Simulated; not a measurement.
**CHAlO (triplet): correlated methods under varied settings at a displaced geometry (v2)**

Aim: run CHAlO (triplet) at one geometry under a spread of methods and options, and see what each costs and gives.

The runs use an electronic-structure code, Gaussian basis; the settings change from run to run.

31 further runs of the same task are left out: 15 that didn't finish, 16 set aside as unsound or not needed.

### 1 What is computed

The geometry is a PBE0/def2-TZVP stationary point (not a proven minimum) with its atoms shifted at random (size 0.100 Å).

4 atoms, charge 0, spin multiplicity 3.

Atoms are counted from 1 here; the program's logs count them from 0.

Bond lengths: C1–Al2 1.853 Å, C1–H4 1.104 Å, Al2–O3 1.607 Å. Angles: Al2–C1–H4 173.4°, C1–Al2–O3 172.0°.

### 2 BCCD on UHF/cc-pVDZ

File in.yaml:

```yaml
crystal:
  periodic: [false, false, false]
  atoms:
    - {symbol: C, position_ang: [0.064568, 0.023749, 1.048534]}
    - {symbol: Al, position_ang: [-0.100306, 0.032123, -0.796739]}
    - {symbol: O, position_ang: [-0.023685, -0.000301, -2.401769]}
    - {symbol: H, position_ang: [0.059423, -0.055571, 2.149974]}
basis:
  gaussian: {orbitals: cc-pVDZ}
magnetization: {spin_polarized: true, initial_magnetization: 2}
correlation: {method: bccd, electrons: valence}
```

Run with:

```bash
$ dft run in.yaml --threads 1 --pin off --events-out ev --progress --plain --max-ram 2393MiB
```

What it wrote (excerpt; [...] marks lines left out):

```text
Functional definition: HF
  name "HF"
  cite "Fock, Z. Phys. 61, 126 (1930) doi:10.1007/BF01340294"
  parent pbe
[...]
486 factors; integrals over basis functions are off by at most 8.0e-4 eV
[...]
mean field -9663.20849541 eV, -355.1163622485 hartree, gradient 2.2e-6 eV, S^2 2.027195; 13 other end points of the search recorded, 0 dependent functions left out
determinant -9663.20849541 eV, -355.1163622485 hartree, with singles and doubles -9672.86137690 eV, -355.4710991001 hartree
determinant -9661.45633169 eV, -355.0519714195 hartree, with singles and doubles -9670.15190420 eV, -355.3715278150 hartree
determinant -9661.31104004 eV, -355.0466320496 hartree, with singles and doubles -9669.51532673 eV, -355.3481340244 hartree
determinant -9661.20579481 eV, -355.0427643588 hartree, with singles and doubles -9670.21141873 eV, -355.3737149336 hartree
determinant -9660.14879195 eV, -355.0039202202 hartree, with singles and doubles -9669.24516015 eV, -355.3382055856 hartree
determinant -9660.08964068 eV, -355.0017464512 hartree, with singles and doubles -9669.24971143 eV, -355.3383728424 hartree
7 core orbitals not correlated: weight in the atoms' cores, before any rotation towards them, 1.000 or more for the frozen orbitals, at most 0.000 for the correlated occupied ones
reference -9663.20849541 eV, -355.1163622485 hartree; 8, 6 occupied and 36, 38 virtual orbitals, 486 factors
second order -9.27968406 eV of doubles, -0.00000000 eV of singles
cycle   1  -9.53121197 eV  change    1.2e-1 eV  update   4.3e-2
[...]
cycle  12  -9.57475680 eV  change   -3.7e-6 eV  update   1.7e-5
Total energy: -9672.78325221 eV, -355.4682280709 hartree
```

Run time: 30 s. Hardware: 1 thread of AMD EPYC, shared host.

From the report: ⟨S²⟩ of the determinant 2.027 (pure triplet: 2.00); correlation -9.5748 eV; largest double amplitude 0.04.

### 3 BCCD(T)/cc-pVDZ

in.yaml, as its differences from that of step 2:

```diff
@@ -9,3 +9,4 @@
   gaussian: {orbitals: cc-pVDZ}
-magnetization: {spin_polarized: true, initial_magnetization: 2}
-correlation: {method: bccd, electrons: valence}
+magnetization: {spin_polarized: false, initial_magnetization: 2}
+hamiltonian: {xc: {name: r2SCAN}}
+correlation: {method: bccd_t, electrons: outside_noble_gas}
```

The command is unchanged.

What it wrote (excerpt; [...] marks lines left out):

```text
Functional definition: r2SCAN
  name "r2SCAN"
  cite "Furness, Kaplan, Ning, Perdew & Sun, J. Phys. Chem. Lett. 11, 8208 (2020) doi:10.1021/acs.jpclett.0c02405"
  cite "Furness, Kaplan, Ning, Perdew & Sun, J. Phys. Chem. Lett. 11, 9248 (2020) doi:10.1021/acs.jpclett.0c03077"
  parent r2scan
[...]
486 factors; integrals over basis functions are off by at most 8.0e-4 eV
[...]
mean field -9690.89532456 eV, -356.1338344527 hartree, gradient 5.4e-6 eV, S^2 2.000000; 0 other end points of the search recorded, 0 dependent functions left out
[...]
7 core orbitals not correlated: weight in the atoms' cores, before any rotation towards them, 1.000 or more for the frozen orbitals, at most 0.000 for the correlated occupied ones
reference -9662.31183671 eV, -355.0834106487 hartree; 8, 6 occupied and 36, 38 virtual orbitals, 486 factors
second order -10.35427365 eV of doubles, -0.62373239 eV of singles
cycle   1  -9.27379188 eV  change     1.7e0 eV  update   2.6e-1
[...]
cycle  14  -10.41589465 eV  change    1.7e-5 eV  update   1.4e-5
perturbative correction -0.46625650 eV, -0.0171346104 hartree
Total energy: -9673.19398786 eV, -355.4833223276 hartree
```

Wall time 19 s (1 thread of AMD EPYC, shared host).

From the report: correlation -10.8822 eV; largest double amplitude 0.04.

### 4 CCSD(T) on ROHF/cc-pVDZ

in.yaml, as its differences from that of step 3:

```diff
@@ -10,3 +10,4 @@
 magnetization: {spin_polarized: false, initial_magnetization: 2}
-hamiltonian: {xc: {name: r2SCAN}}
-correlation: {method: bccd_t, electrons: outside_noble_gas}
+correlation: {method: ccsd_t, electrons: all}
+accuracy: high
+scf: {lower_state_search: full}
```

The command is unchanged.

What it wrote (excerpt; [...] marks lines left out):

```text
Functional definition: HF
  name "HF"
  cite "Fock, Z. Phys. 61, 126 (1930) doi:10.1007/BF01340294"
  parent pbe
[...]
1000 factors; integrals over basis functions are off by at most 3.3e-9 eV
[...]
mean field -9663.00281019 eV, -355.1088034561 hartree, gradient 1.7e-8 eV, S^2 2.000000; 11 other end points of the search recorded, 0 dependent functions left out
[...]
determinant -9663.00281019 eV, -355.1088034561 hartree, with singles and doubles -9673.10507741 eV, -355.4800549289 hartree
determinant -9661.27805975 eV, -355.0454200462 hartree, with singles and doubles -9672.37381415 eV, -355.4531814997 hartree
determinant -9661.24876348 eV, -355.0443434284 hartree, with singles and doubles -9672.37403673 eV, -355.4531896791 hartree
determinant -9661.18002685 eV, -355.0418174039 hartree, with singles and doubles -9672.13369421 eV, -355.4443572545 hartree
determinant -9661.15627700 eV, -355.0409446128 hartree, with singles and doubles -9672.11008857 eV, -355.4434897633 hartree
reference -9663.00281019 eV, -355.1088034561 hartree; 15, 13 occupied and 36, 38 virtual orbitals, 1000 factors
second order -9.62789812 eV of doubles, -0.11050544 eV of singles
cycle   1  -10.10299548 eV  change   -7.3e-4 eV  update   5.0e-3
[...]
cycle  25  -10.10573505 eV  change   -1.2e-9 eV  update   1.9e-9
perturbative correction -0.38914444 eV, -0.0143007946 hartree
Total energy: -9673.49768969 eV, -355.4944831640 hartree
```

Run time: 88 s. Hardware: 1 thread of AMD EPYC, shared host; peak memory 0.33 GiB.

From the report: correlation -10.4949 eV; T1 0.027; largest double amplitude 0.04.

### 5 BCCD on ROHF/cc-pVDZ

in.yaml, as its differences from that of step 4:

```diff
@@ -8,6 +8,5 @@
 basis:
-  gaussian: {orbitals: cc-pVDZ}
+  gaussian: {orbitals: cc-pVDZ, fitting: {mean_field: def2-universal-jkfit}}
 magnetization: {spin_polarized: false, initial_magnetization: 2}
-correlation: {method: ccsd_t, electrons: all}
-accuracy: high
-scf: {lower_state_search: full}
+correlation: {method: bccd, electrons: outside_noble_gas}
+scf: {lower_state_search: light}
```

Launched as before.

What it wrote (excerpt; [...] marks lines left out):

```text
Functional definition: HF
  name "HF"
  cite "Fock, Z. Phys. 61, 126 (1930) doi:10.1007/BF01340294"
  parent pbe
[...]
298 factors; integrals over basis functions are off by at most 2.4e-1 eV
[...]
mean field -9663.00097776 eV, -355.1087361153 hartree, gradient 1.7e-6 eV, S^2 2.000000; 5 other end points of the search recorded, 0 dependent functions left out
[...]
determinant -9663.00097776 eV, -355.1087361153 hartree, with singles and doubles -9672.85622487 eV, -355.4709097664 hartree
determinant -9661.27630748 eV, -355.0453556514 hartree, with singles and doubles -9672.14321891 eV, -355.4447072807 hartree
determinant -9661.24699797 eV, -355.0442785470 hartree, with singles and doubles -9672.14606833 eV, -355.4448119950 hartree
determinant -9661.17826123 eV, -355.0417525186 hartree, with singles and doubles -9671.88652027 eV, -355.4352737799 hartree
determinant -9661.15449881 eV, -355.0408792654 hartree, with singles and doubles -9671.86294483 eV, -355.4344073982 hartree
7 core orbitals not correlated: weight in the atoms' cores, before any rotation towards them, 1.000 or more for the frozen orbitals, at most 0.000 for the correlated occupied ones
reference -9663.00097776 eV, -355.1087361153 hartree; 8, 6 occupied and 36, 38 virtual orbitals, 298 factors
second order -9.36442082 eV of doubles, -0.10945654 eV of singles
cycle   1  -9.73751851 eV  change    1.2e-1 eV  update   4.4e-2
[...]
cycle  13  -9.78130110 eV  change   -6.4e-6 eV  update   1.0e-5
Total energy: -9672.78227886 eV, -355.4681923006 hartree
```

Wall time 21 s (1 thread of AMD EPYC, shared host).

From the report: correlation -9.7813 eV; largest double amplitude 0.04.

### 6 BCCD/cc-pVDZ

in.yaml, as its differences from that of step 5:

```diff
@@ -8,5 +8,5 @@
 basis:
-  gaussian: {orbitals: cc-pVDZ, fitting: {mean_field: def2-universal-jkfit}}
+  gaussian: {orbitals: cc-pVDZ}
 magnetization: {spin_polarized: false, initial_magnetization: 2}
+hamiltonian: {xc: {name: PBE}}
 correlation: {method: bccd, electrons: outside_noble_gas}
-scf: {lower_state_search: light}
```

Launched as before.

What it wrote (excerpt; [...] marks lines left out):

```text
Functional definition: PBE
  name "PBE"
  cite "Perdew, Burke & Ernzerhof, Phys. Rev. Lett. 77, 3865 (1996) doi:10.1103/PhysRevLett.77.3865"
  parent pbe
[...]
486 factors; integrals over basis functions are off by at most 8.0e-4 eV
[...]
mean field -9685.96639291 eV, -355.9526995556 hartree, gradient 1.6e-6 eV, S^2 2.000000; 4 other end points of the search recorded, 0 dependent functions left out
[...]
7 core orbitals not correlated: weight in the atoms' cores, before any rotation towards them, 1.000 or more for the frozen orbitals, at most 0.000 for the correlated occupied ones
reference -9661.83119168 eV, -355.0657472698 hartree; 8, 6 occupied and 36, 38 virtual orbitals, 486 factors
second order -10.71801385 eV of doubles, -0.98486278 eV of singles
cycle   1  -9.46610489 eV  change     2.1e0 eV  update   2.9e-1
[...]
cycle  16  -10.83923912 eV  change   -2.0e-6 eV  update   6.6e-6
Total energy: -9672.67043079 eV, -355.4640819602 hartree
```

Wall time 16 s (1 thread of AMD EPYC, shared host).

From the report: correlation -10.8392 eV; largest double amplitude 0.04.

### 7 BCCD on UHF/cc-pVDZ

in.yaml, as its differences from that of step 6:

```diff
@@ -9,4 +9,5 @@
   gaussian: {orbitals: cc-pVDZ}
-magnetization: {spin_polarized: false, initial_magnetization: 2}
-hamiltonian: {xc: {name: PBE}}
-correlation: {method: bccd, electrons: outside_noble_gas}
+magnetization: {spin_polarized: true, initial_magnetization: 2}
+correlation: {method: bccd, electrons: valence}
+scf: {lower_state_search: light}
+output: {forces: true}
```

The command is unchanged.

What it wrote (excerpt; [...] marks lines left out):

```text
Functional definition: HF
  name "HF"
  cite "Fock, Z. Phys. 61, 126 (1930) doi:10.1007/BF01340294"
  parent pbe
[...]
486 factors; integrals over basis functions are off by at most 8.0e-4 eV
[...]
mean field -9663.20849541 eV, -355.1163622485 hartree, gradient 2.2e-6 eV, S^2 2.027195; 13 other end points of the search recorded, 0 dependent functions left out
determinant -9663.20849541 eV, -355.1163622485 hartree, with singles and doubles -9672.86137690 eV, -355.4710991001 hartree
determinant -9661.45633169 eV, -355.0519714195 hartree, with singles and doubles -9670.15190420 eV, -355.3715278150 hartree
determinant -9661.31104004 eV, -355.0466320496 hartree, with singles and doubles -9669.51532673 eV, -355.3481340244 hartree
determinant -9661.20579481 eV, -355.0427643588 hartree, with singles and doubles -9670.21141873 eV, -355.3737149336 hartree
[...]
7 core orbitals not correlated: weight in the atoms' cores, before any rotation towards them, 1.000 or more for the frozen orbitals, at most 0.000 for the correlated occupied ones
reference -9663.20849541 eV, -355.1163622485 hartree; 8, 6 occupied and 36, 38 virtual orbitals, 486 factors
second order -9.27968406 eV of doubles, -0.00000000 eV of singles
cycle   1  -9.53121197 eV  change    1.2e-1 eV  update   4.3e-2
[...]
cycle  18  -9.57476359 eV  change   -5.9e-8 eV  update   3.4e-7
[...]
Total energy: -9672.78325901 eV, -355.4682283205 hartree
Atom 0 at     0.064568     0.023749     1.048534 Å, force    -0.046044    -0.029673     1.093144 eV/Å
Atom 1 at    -0.100306     0.032123    -0.796739 Å, force     0.120056    -0.022664     0.315132 eV/Å
Atom 2 at    -0.023685    -0.000301    -2.401769 Å, force    -0.075557     0.009234    -1.029643 eV/Å
Atom 3 at     0.059423    -0.055571     2.149974 Å, force     0.001545     0.043102    -0.378633 eV/Å
Dipole moment:    -0.082392     0.014046     1.078535 e Å
```

Wall time 40 s (1 thread of AMD EPYC, shared host).

From the report: ⟨S²⟩ of the determinant 2.027 (pure triplet: 2.00); correlation -9.5748 eV; largest double amplitude 0.04.

### 8 BCCD(T) on UHF/cc-pVDZ

in.yaml, as its differences from that of step 7:

```diff
@@ -10,4 +10,4 @@
 magnetization: {spin_polarized: true, initial_magnetization: 2}
-correlation: {method: bccd, electrons: valence}
-scf: {lower_state_search: light}
+correlation: {method: bccd_t, electrons: outside_noble_gas}
+scf: {lower_state_search: off}
 output: {forces: true}
```

The command is unchanged.

What it wrote (excerpt; [...] marks lines left out):

```text
Functional definition: HF
  name "HF"
  cite "Fock, Z. Phys. 61, 126 (1930) doi:10.1007/BF01340294"
  parent pbe
[...]
486 factors; integrals over basis functions are off by at most 8.0e-4 eV
[...]
mean field -9663.20849541 eV, -355.1163622485 hartree, gradient 2.2e-6 eV, S^2 2.027195; 0 other end points of the search recorded, 0 dependent functions left out
7 core orbitals not correlated: weight in the atoms' cores, before any rotation towards them, 1.000 or more for the frozen orbitals, at most 0.000 for the correlated occupied ones
reference -9663.20849541 eV, -355.1163622485 hartree; 8, 6 occupied and 36, 38 virtual orbitals, 486 factors
second order -9.27968406 eV of doubles, -0.00000000 eV of singles
cycle   1  -8.94644447 eV  change    3.3e-1 eV  update   1.7e-1
[...]
cycle  21  -9.57476331 eV  change    4.0e-7 eV  update   3.9e-7
perturbative correction -0.46530591 eV, -0.0170996769 hartree
[...]
Total energy: -9673.24856464 eV, -355.4853279872 hartree
Atom 0 at     0.064568     0.023749     1.048534 Å, force    -0.030754    -0.026456     1.074488 eV/Å
Atom 1 at    -0.100306     0.032123    -0.796739 Å, force     0.059624    -0.004218     0.989248 eV/Å
Atom 2 at    -0.023685    -0.000301    -2.401769 Å, force    -0.029474    -0.007492    -1.742564 eV/Å
Atom 3 at     0.059423    -0.055571     2.149974 Å, force     0.000604     0.038165    -0.321173 eV/Å
Dipole moment:    -0.075132     0.011745     0.972047 e Å
Checks for a lower state left out: starts, cluster_reference, orbital_swaps, neighbouring_geometries, increment
```

It took 23 s on 1 thread of AMD EPYC, shared host; peak memory 0.25 GiB.

From the report: ⟨S²⟩ of the determinant 2.027 (pure triplet: 2.00); correlation -10.0401 eV; largest double amplitude 0.04.

### 9 BCCD/cc-pVDZ

in.yaml, as its differences from that of step 8:

```diff
@@ -9,5 +9,5 @@
   gaussian: {orbitals: cc-pVDZ}
-magnetization: {spin_polarized: true, initial_magnetization: 2}
-correlation: {method: bccd_t, electrons: outside_noble_gas}
+magnetization: {spin_polarized: false, initial_magnetization: 2}
+hamiltonian: {xc: {name: PBE}}
+correlation: {method: bccd, electrons: valence}
 scf: {lower_state_search: off}
-output: {forces: true}
```

Launched as before.

What it wrote (excerpt; [...] marks lines left out):

```text
Functional definition: PBE
  name "PBE"
  cite "Perdew, Burke & Ernzerhof, Phys. Rev. Lett. 77, 3865 (1996) doi:10.1103/PhysRevLett.77.3865"
  parent pbe
[...]
486 factors; integrals over basis functions are off by at most 8.0e-4 eV
[...]
mean field -9685.96639291 eV, -355.9526995556 hartree, gradient 1.6e-6 eV, S^2 2.000000; 0 other end points of the search recorded, 0 dependent functions left out
7 core orbitals not correlated: weight in the atoms' cores, before any rotation towards them, 1.000 or more for the frozen orbitals, at most 0.000 for the correlated occupied ones
reference -9661.83119168 eV, -355.0657472698 hartree; 8, 6 occupied and 36, 38 virtual orbitals, 486 factors
second order -10.71801385 eV of doubles, -0.98486278 eV of singles
cycle   1  -9.46610489 eV  change     2.1e0 eV  update   2.9e-1
[...]
cycle  16  -10.83923912 eV  change   -2.0e-6 eV  update   6.6e-6
Total energy: -9672.67043079 eV, -355.4640819602 hartree
Checks for a lower state left out: stability, starts, cluster_reference, orbital_swaps, neighbouring_geometries, increment
```

Wall time 6.5 s (1 thread of AMD EPYC, shared host).

From the report: correlation -10.8392 eV; largest double amplitude 0.04.

### 10 HF/cc-pVDZ

in.yaml, as its differences from that of step 9:

```diff
@@ -10,4 +10,3 @@
 magnetization: {spin_polarized: false, initial_magnetization: 2}
-hamiltonian: {xc: {name: PBE}}
-correlation: {method: bccd, electrons: valence}
-scf: {lower_state_search: off}
+hamiltonian: {xc: hf}
+output: {orbitals: {seedname: orbitals}}
```

The command is unchanged.

What it wrote:

```text
Functional definition: HF
  name "HF"
  cite "Fock, Z. Phys. 61, 126 (1930) doi:10.1007/BF01340294"
  parent pbe
  exchange = exact_x
  correlation = 0
486 factors; integrals over basis functions are off by at most 8.0e-4 eV
mean field evaluation 1: about -9656.5574 eV, gradient 5.1e1 eV
mean field evaluation 2: about -9656.5609 eV, gradient 5.1e1 eV
mean field evaluation 4: about -9660.4237 eV, gradient 2.6e1 eV
mean field evaluation 8: about -9662.9996 eV, gradient 5.5e-1 eV
mean field evaluation 16: about -9663.0026 eV, gradient 1.3e-5 eV
mean field evaluation 32: about -9660.7174 eV, gradient 5.0e0 eV
mean field evaluation 64: about -9658.7127 eV, gradient 8.0e0 eV
mean field evaluation 96: about -9655.7580 eV, gradient 8.9e0 eV
mean field -9663.00264454 eV, -355.1087973685 hartree, gradient 1.3e-5 eV, S^2 2.000000; 0 other end points of the search recorded, 0 dependent functions left out
reference -9663.00264454 eV, -355.1087973685 hartree; 15, 13 occupied and 36, 38 virtual orbitals, 486 factors
Total energy: -9663.00264454 eV, -355.1087973685 hartree
```

Run time: 2.1 s. Hardware: 1 thread of AMD EPYC, shared host.

### 11 The runs in one table

| level | correlated | functions | energy (eV) | time |
| --- | --- | --- | --- | --- |
| BCCD on UHF/cc-pVDZ | valence | 51 | -9672.7833 | 30 s |
| BCCD(T)/cc-pVDZ (on r2SCAN orbitals) | outside noble gas | 51 | -9673.1940 | 19 s |
| CCSD(T) on ROHF/cc-pVDZ | all | 51 | -9673.4977 | 88 s |
| BCCD on ROHF/cc-pVDZ | outside noble gas | 51 | -9672.7823 | 21 s |
| BCCD/cc-pVDZ (on PBE orbitals) | outside noble gas | 51 | -9672.6704 | 16 s |
| BCCD on UHF/cc-pVDZ | valence | 51 | -9672.7833 | 40 s |
| BCCD(T) on UHF/cc-pVDZ | outside noble gas | 51 | -9673.2486 | 23 s |
| BCCD/cc-pVDZ (on PBE orbitals) | valence | 51 | -9672.6704 | 6.5 s |
| HF/cc-pVDZ |  | 51 | -9663.0026 | 2.1 s |

### 12 What came out

```
quantity                          value
    runs                              9
quickest              HF/cc-pVDZ, 2.1 s
 slowest  CCSD(T) on ROHF/cc-pVDZ, 88 s
```

What this shows: Total energies in different bases, with other cores or another treatment of relativity can't be set against each other. CCSD(T) on ROHF/cc-pVDZ took 41 times as long as HF/cc-pVDZ; the jobs differ in more than the method.
